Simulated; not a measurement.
**Computed properties of GePt**

GePt:
```
CELL_PARAMETERS angstrom
      5.73849     0.00000     0.00000
      0.00000     3.71572     0.00000
      0.00000     0.00000     6.06532
ATOMIC_POSITIONS crystal
  Pt 0.00092 0.25000 0.19083
  Pt 0.49908 0.75000 0.69083
  Pt 0.50092 0.25000 0.30917
  Pt 0.99908 0.75000 0.80917
  Ge 0.18456 0.25000 0.58907
  Ge 0.31544 0.75000 0.08907
  Ge 0.68456 0.25000 0.91093
  Ge 0.81544 0.75000 0.41093
```

Space group Pnma (No. 62); conventional cell a = 5.738 Å, b = 3.716 Å, c = 6.065 Å, α = 90.00°, β = 90.00°, γ = 90.00°.

Method: PBEsol (plane waves, PAW). Geometry: relaxed at this level of theory. Other levels are named where they apply.

**Cell and energy**

- Volume per atom = 16.17 Å³
- Density = 13.75 g/cm³
- Formation energy from the elements (no fitted shifts) = -0.51 eV/atom

**Electronic structure**

* **Electronic character**: metallic (no gap)
* **Density of states at the Fermi level**: 0.24 states/eV per atom (mean over ±0.08 eV)
* **Gap with spin–orbit coupling**: none (metallic)

**Mechanics**

- Bulk modulus (Birch–Murnaghan fit): 166 GPa
- Pressure derivative B′: 5.6

**Phonons**

Highest zone-centre frequency: 252 cm⁻¹
Zone-centre stability: no imaginary mode at Γ

Measured values beside these (the calculation is for a static lattice, so differences also hold thermal and zero-point effects unless the basis says static lattice):

| quantity | measured | PBEsol | basis and source |
|---|---|---|---|
| ΔH_f (eV/atom) | -0.47 | -0.51 | room temperature; 298 K; as given in Amanda Wang, Ryan Kingsbury, Matthew McDermott et al., Scientific Reports (2021), doi:10.1038/s41598-021-94550-5 |

The PBEsol relaxation kept the symmetry of its start. The run is not spin-polarised. As this level gives no gap, phonon frequencies hold no LO–TO term and depend on the k-mesh and smearing (Fermi–Dirac, 0.1 eV here). The references are the lowest solids computed at this level, not always the standard phases. Scalar-relativistic: spin–orbit coupling is off unless named, which matters more the heavier the elements.

Potentials: the later of the program's two PAW sets.
